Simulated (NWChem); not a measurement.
**C5H6 (2-methyl-1-buten-3-yne): B3LYP/cc-pVDZ**

Aim: energy and gradient of C5H6 (2-methyl-1-buten-3-yne). 

Program for the calculation: NWChem 7.3.0.

3 further runs of the same task are left out: 3 set aside as unsound or not needed.

**What was measured.**

NIST CCCBDB quotes, for the gas: dipole moment 0.51 D.

How close the calculation comes is told below.

### Step 1. The molecule

C5H6: 11 atoms, total charge 0, spin state singlet. SMILES: `C#CC(=C)C`. The coordinates come from a PBE0-D4/def2-TZVP relaxation.

Bond lengths: C1–C2 1.203 Å, C2–C3 1.426 Å, C3–C4 1.335 Å, C3–C5 1.500 Å, C1–H6 1.064 Å, C4–H7 1.084 Å, C4–H8 1.082 Å, C5–H9 1.093 Å, C5–H10 1.093 Å, C5–H11 1.090 Å. Some angles: C1–C2–C3 177.6°, C2–C3–C4 120.8°, C2–C3–C5 116.1°, C4–C3–C5 123.1°, C2–C1–H6 179.2°, C3–C4–H7 120.7°, C3–C4–H8 121.4°, C3–C5–H9 110.6°, C3–C5–H10 110.6°, C3–C5–H11 110.8°.

### Step 2. Energy and forces at B3LYP/cc-pVDZ

Contents of c5h6.xyz:

```xyz
11

C     -1.345100     1.765600     1.023600
C     -0.786700     0.836000     0.502900
C     -0.073000    -0.237900    -0.105500
C     -0.718400    -1.309500    -0.570900
C      1.416500    -0.080200    -0.182900
H     -1.852900     2.580700     1.482100
H     -0.174900    -2.125300    -1.033200
H     -1.795300    -1.393800    -0.500600
H      1.842600     0.040200     0.816500
H      1.678700     0.815000    -0.752400
H      1.874100    -0.947800    -0.659100
```

Contents of c5h6.nw:

```
echo
START c5h6
memory total 2200 mb

GEOMETRY noautosym nocenter noautoz
load c5h6.xyz
END

BASIS spherical bse
C library cc-pVDZ
H library cc-pVDZ
END

DFT
xc b3lyp
grid coarse
convergence energy 1e-08
maxiter 100
mulliken
noprint "final vectors analysis"
END

TASK dft gradient
```

Command:

```
$ nwchem c5h6.nw > c5h6.out
```

Output:

```text
============================== echo of input deck ==============================
echo
START c5h6
memory total 2200 mb

GEOMETRY noautosym nocenter noautoz
load c5h6.xyz
END

BASIS spherical bse
C library cc-pVDZ
H library cc-pVDZ
END

DFT
xc b3lyp
grid coarse
convergence energy 1e-08
maxiter 100
mulliken
noprint "final vectors analysis"
END

TASK dft gradient
================================================================================

             Northwest Computational Chemistry Package (NWChem) 7.3.0
             --------------------------------------------------------

           Job information
           ---------------

    nwchem branch   = 7.3.0
    use scalapack   = T
    input           = c5h6.nw
    prefix          = c5h6.
    data base       = ./c5h6.db
    status          = startup
    nproc           =        1

           Memory information
           ------------------

    heap     =     72089600 doubles =      550.0 Mbytes
    stack    =     72089597 doubles =      550.0 Mbytes
    global   =    144179200 doubles =     1100.0 Mbytes (distinct from heap & stack)
    total    =    288358397 doubles =     2200.0 Mbytes
    verify   = yes
    hardfail = no

           Directory information
           ---------------------

  0 permanent = .
  0 scratch   = .

                                NWChem Input Module
                                -------------------

 Scaling coordinates for geometry "geometry" by  1.889725989
 (inverse scale =  0.529177249)

                             Geometry "geometry" -> ""
                             -------------------------

 Output coordinates in angstroms (scale by  1.889725989 to convert to a.u.)

  No.       Tag          Charge          X              Y              Z
 ---- ---------------- ---------- -------------- -------------- --------------
    1 C                    6.0000    -1.34510000     1.76560000     1.02360000
    2 C                    6.0000    -0.78670000     0.83600000     0.50290000
    3 C                    6.0000    -0.07300000    -0.23790000    -0.10550000
[... 7 lines of this table left out ...]
   11 H                    1.0000     1.87410000    -0.94780000    -0.65910000

      Atomic Mass
      -----------

      C                 12.000000
      H                  1.007825

 Effective nuclear repulsion energy (a.u.)     143.4772201776

            Nuclear Dipole moment (a.u.)
            ----------------------------
        X                 Y               Z
 ---------------- ---------------- ----------------
   -14.1122847101     9.0952511830     6.3428652807

            XYZ format geometry
            -------------------
    11
 geometry
 C                    -1.34510000     1.76560000     1.02360000
 C                    -0.78670000     0.83600000     0.50290000
 C                    -0.07300000    -0.23790000    -0.10550000
[... 7 lines of this table left out ...]
 H                     1.87410000    -0.94780000    -0.65910000

 ==============================================================================
                                internuclear distances
 ------------------------------------------------------------------------------
       center one      |      center two      | atomic units |  angstroms
 ------------------------------------------------------------------------------
    2 C                |   1 C                |     2.27325  |     1.20295
    3 C                |   2 C                |     2.69429  |     1.42576
    4 C                |   3 C                |     2.52225  |     1.33472
[... 6 lines of this table left out ...]
   11 H                |   5 C                |     2.06049  |     1.09036
 ------------------------------------------------------------------------------
                         number of included internuclear distances:         10
 ==============================================================================

 ==============================================================================
                                 internuclear angles
 ------------------------------------------------------------------------------
        center 1       |       center 2       |       center 3       |  degrees
 ------------------------------------------------------------------------------
    2 C                |   1 C                |   6 H                |   179.15
    1 C                |   2 C                |   3 C                |   177.61
    2 C                |   3 C                |   4 C                |   120.76
    2 C                |   3 C                |   5 C                |   116.10
    4 C                |   3 C                |   5 C                |   123.14
    3 C                |   4 C                |   7 H                |   120.70
    3 C                |   4 C                |   8 H                |   121.40
    7 H                |   4 C                |   8 H                |   117.90
    3 C                |   5 C                |   9 H                |   110.58
    3 C                |   5 C                |  10 H                |   110.57
    3 C                |   5 C                |  11 H                |   110.83
    9 H                |   5 C                |  10 H                |   107.02
    9 H                |   5 C                |  11 H                |   108.87
   10 H                |   5 C                |  11 H                |   108.87
 ------------------------------------------------------------------------------
                            number of included internuclear angles:         14
 ==============================================================================

                      Basis "ao basis" -> "" (spherical)
                      -----
  [basis functions not shown]

 Summary of "ao basis" -> "" (spherical)
 ------------------------------------------------------------------------------
       Tag                 Description            Shells   Functions and Types
 ---------------- ------------------------------  ------  ---------------------
 C                          cc-pVDZ                  6       14   3s2p1d
 H                          cc-pVDZ                  3        5   2s1p

                                 NWChem DFT Module
                                 -----------------

 Summary of "ao basis" -> "ao basis" (spherical)
 ------------------------------------------------------------------------------
       Tag                 Description            Shells   Functions and Types
 ---------------- ------------------------------  ------  ---------------------
 C                          cc-pVDZ                  6       14   3s2p1d
 H                          cc-pVDZ                  3        5   2s1p

  Caching 1-el integrals
  itol2e modified to match energy
  convergence criterion.
  tol_rho modified to match energy
  convergence criterion.

            General Information
            -------------------
          SCF calculation type: DFT
          Wavefunction type:  closed shell.
          No. of atoms     :    11
          No. of electrons :    36
           Alpha electrons :    18
            Beta electrons :    18
          Charge           :     0
          Spin multiplicity:     1
          Use of symmetry is: off; symmetry adaption is: off
          Maximum number of iterations: 100
          AO basis - number of functions:   100
                     number of shells:    48
          Convergence on energy requested:  1.00D-08
          Convergence on density requested:  1.00D-05
          Convergence on gradient requested:  5.00D-04

              XC Information
              --------------
                         B3LYP Method XC Potential
                     Hartree-Fock (Exact) Exchange  0.200
                        Slater Exchange Functional  0.800 local
                    Becke 1988 Exchange Functional  0.720 non-local
              Lee-Yang-Parr Correlation Functional  0.810
                  VWN I RPA Correlation Functional  0.190 local

             Grid Information
             ----------------
          Grid used for XC integration:  coarse
          Radial quadrature: Mura-Knowles
          Angular quadrature: Lebedev.
          Tag              B.-S. Rad. Rad. Pts. Rad. Cut. Ang. Pts.
          ---              ---------- --------- --------- ---------
          C                   0.70       35          11.0       302
          H                   0.35       35          13.0       302
          Grid pruning is: on
          Number of quadrature shells:   385
          Spatial weights used:  Erf1

          Convergence Information
          -----------------------
          Convergence aids based upon iterative change in
          total energy or number of iterations.
          Levelshifting, if invoked, occurs when the
          HOMO/LUMO gap drops below (HL_TOL):  1.00D-02
          DIIS, if invoked, will attempt to extrapolate
          using up to (NFOCK): 10 stored Fock matrices.

                    Damping( 0%)  Levelshifting(0.5)       DIIS
                  --------------- ------------------- ---------------
          dE  on:    start            ASAP                start
          dE off:    2 iters        100 iters           100 iters

      Screening Tolerance Information
      -------------------------------
          Density screening/tol_rho:  1.00D-11
          AO Gaussian exp screening on grid/accAOfunc:  18
          CD Gaussian exp screening on grid/accCDfunc:  20
          XC Gaussian exp screening on grid/accXCfunc:  20
          Schwarz screening/accCoul:  1.00D-09

      Superposition of Atomic Density Guess
      -------------------------------------

 Sum of atomic energies:        -191.32640455

      Non-variational initial energy
      ------------------------------

 Total energy =    -194.447121
 1-e energy   =    -538.693549
 2-e energy   =     200.769208
 HOMO         =      -0.283636
 LUMO         =      -0.026270

   Time after variat. SCF:      0.4

     ---------------------------------------------
      Total Density - Mulliken Population Analysis
     ---------------------------------------------

    Atom       Charge   Shell Charges
 -----------   ------   -------------------------------------------------------
    1 C    6     6.46   2.00  0.73  0.89  1.94  0.86  0.04
    2 C    6     5.66   2.00  0.75  0.47  1.93  0.45  0.07
    3 C    6     6.24   2.00  0.72  0.52  1.86  1.03  0.10
[... 7 lines of this table left out ...]
   11 H    1     0.91   0.68  0.20  0.03
   Time prior to 1st pass:      0.5

 Grid_pts file          = ./c5h6.gridpts.0
 Record size in doubles =  12289        No. of grid_pts per rec  =   3070
 Max. records in memory =     43        Max. recs in file   = *********

           Memory utilization after 1st SCF pass:
           Heap Space remaining (MW):       38.00            38001576
          Stack Space remaining (MW):       72.09            72088796

   convergence    iter        energy       DeltaE   RMS-Dens  Diis-err    time
 ---------------- ----- ----------------- --------- --------- ---------  ------
 d= 0,ls=0.0,diis     1   -194.0111152975 -3.37D+02  9.43D-03  4.21D-01     1.9
 d= 0,ls=0.0,diis     2   -194.0539339742 -4.28D-02  3.11D-03  6.80D-02     3.2
 d= 0,ls=0.0,diis     3   -194.0514498804  2.48D-03  2.05D-03  8.44D-02     4.5
 d= 0,ls=0.0,diis     4   -194.0615521277 -1.01D-02  5.24D-04  6.05D-03     5.9
 d= 0,ls=0.0,diis     5   -194.0622619316 -7.10D-04  1.81D-04  6.06D-04     7.3
  Resetting Diis
 d= 0,ls=0.0,diis     6   -194.0623246296 -6.27D-05  7.78D-05  9.71D-05     8.6
 d= 0,ls=0.0,diis     7   -194.0623389300 -1.43D-05  2.12D-05  1.05D-06    10.0
 d= 0,ls=0.0,diis     8   -194.0623386364  2.94D-07  1.33D-05  2.98D-06    11.3
 d= 0,ls=0.0,diis     9   -194.0623390696 -4.33D-07  2.35D-06  1.09D-07    12.7
 d= 0,ls=0.0,diis    10   -194.0623390819 -1.23D-08  7.47D-07  1.13D-08    14.0
 d= 0,ls=0.0,diis    11   -194.0623390832 -1.28D-09  2.32D-07  1.22D-09    15.4

         Total DFT energy =     -194.062339083154
      One electron energy =     -543.379899472307
           Coulomb energy =      235.153721237835
    Exchange-Corr. energy =      -29.313381026316
 Nuclear repulsion energy =      143.477220177633

 Numeric. integr. density =       35.999988685729

     Total iterative time =     15.0s

     ---------------------------------------------
      Total Density - Mulliken Population Analysis
     ---------------------------------------------

    Atom       Charge   Shell Charges
 -----------   ------   -------------------------------------------------------
    1 C    6     6.47   2.01  0.65  0.94  2.04  0.80  0.03
    2 C    6     5.45   2.01  0.68  0.39  2.06  0.25  0.05
    3 C    6     6.33   2.01  0.67  0.53  2.10  0.91  0.10
[... 7 lines of this table left out ...]
   11 H    1     0.99   0.75  0.20  0.03

     -------------------------------------------
      Total Density - Lowdin Population Analysis
     -------------------------------------------

    Atom       Charge   Shell Charges
 -----------   ------   -------------------------------------------------------
    1 C    6     6.05   1.86  0.61  0.43  1.82  1.22  0.10
    2 C    6     6.00   1.86  0.62  0.39  1.83  1.14  0.18
    3 C    6     6.06   1.87  0.57  0.36  1.88  1.12  0.26
[... 7 lines of this table left out ...]
   11 H    1     0.97   0.62  0.27  0.08

 center of mass
 --------------
 x =  -0.47197540 y =   0.30468575 z =   0.21042991

 moments of inertia (a.u.)
 ------------------
         373.776101371802          92.335910077758          72.167940027606
          92.335910077758         344.077488585342        -149.308025187924
          72.167940027606        -149.308025187924         543.174360908832

     Multipole analysis of the density
     ---------------------------------

     L   x y z        total         alpha         beta         nuclear
     -   - - -        -----         -----         ----         -------
     0   0 0 0     -0.000000    -18.000000    -18.000000     36.000000

     1   1 0 0      0.183477      7.147881      7.147881    -14.112285
[... 8 lines of this table left out ...]
     2   0 0 2    -23.066188    -38.689186    -38.689186     54.312185

            General Information
            -------------------
          SCF calculation type: DFT
          Wavefunction type:  closed shell.
          No. of atoms     :    11
          No. of electrons :    36
           Alpha electrons :    18
            Beta electrons :    18
          Charge           :     0
          Spin multiplicity:     1
          Use of symmetry is: off; symmetry adaption is: off
          Maximum number of iterations: 100
          AO basis - number of functions:   100
                     number of shells:    48
          Convergence on energy requested:  1.00D-08
          Convergence on density requested:  1.00D-05
          Convergence on gradient requested:  5.00D-04

              XC Information
              --------------
                         B3LYP Method XC Potential
                     Hartree-Fock (Exact) Exchange  0.200
                        Slater Exchange Functional  0.800 local
                    Becke 1988 Exchange Functional  0.720 non-local
              Lee-Yang-Parr Correlation Functional  0.810
                  VWN I RPA Correlation Functional  0.190 local

             Grid Information
             ----------------
          Grid used for XC integration:  coarse
          Radial quadrature: Mura-Knowles
          Angular quadrature: Lebedev.
          Tag              B.-S. Rad. Rad. Pts. Rad. Cut. Ang. Pts.
          ---              ---------- --------- --------- ---------
          C                   0.70       35          11.0       302
          H                   0.35       35          13.0       302
          Grid pruning is: on
          Number of quadrature shells:   385
          Spatial weights used:  Erf1

          Convergence Information
          -----------------------
          Convergence aids based upon iterative change in
          total energy or number of iterations.
          Levelshifting, if invoked, occurs when the
          HOMO/LUMO gap drops below (HL_TOL):  1.00D-02
          DIIS, if invoked, will attempt to extrapolate
          using up to (NFOCK): 10 stored Fock matrices.

                    Damping( 0%)  Levelshifting(0.5)       DIIS
                  --------------- ------------------- ---------------
          dE  on:    start            ASAP                start
          dE off:    2 iters        100 iters           100 iters

      Screening Tolerance Information
      -------------------------------
          Density screening/tol_rho:  1.00D-11
          AO Gaussian exp screening on grid/accAOfunc:  18
          CD Gaussian exp screening on grid/accCDfunc:  20
          XC Gaussian exp screening on grid/accXCfunc:  20
          Schwarz screening/accCoul:  1.00D-09

                            NWChem DFT Gradient Module
                            --------------------------

  charge          =   0.00
  wavefunction    = closed shell

                         DFT ENERGY GRADIENTS

    atom               coordinates                        gradient
                 x          y          z           x          y          z
   1 C      -2.541870   3.336500   1.934324    0.009402  -0.015765  -0.008821
   2 C      -1.486647   1.579811   0.950343   -0.008031   0.013599   0.007602
   3 C      -0.137950  -0.449566  -0.199366   -0.002626  -0.004045  -0.001738
[... 7 lines of this table left out ...]
  11 H       3.541535  -1.791082  -1.245518   -0.003323   0.004657   0.002665

                 ----------------------------------------
                 |  Time  |  1-e(secs)   |  2-e(secs)   |
                 ----------------------------------------
                 |  CPU   |       0.01   |       2.53   |
                 ----------------------------------------
                 |  WALL  |       0.01   |       2.53   |
                 ----------------------------------------

 Task  times  cpu:       18.4s     wall:       18.4s
 Total times  cpu:       18.4s     wall:       18.4s
```

Wall time 19 s (1 thread of Intel Xeon 6975P-C (Granite Rapids), shared host); peak memory 0.11 GiB.

### Step 3. Results

Level: B3LYP/cc-pVDZ.

| quantity | value |
| --- | --- |
| total energy | -194.06234 Eh |
| dipole moment | 0.49 D |
| largest force on an atom | 1.047 eV/Å |

Mulliken charges run from -0.47 on C1 to +0.55 on C2; they depend strongly on the basis. The largest force is 1.05 eV/Å: the shape isn't a stationary point for this species at this level. Experiment gives 0.51 D for the dipole moment (NIST CCCBDB), so the computed value is 0.02 D (3 %) too low.
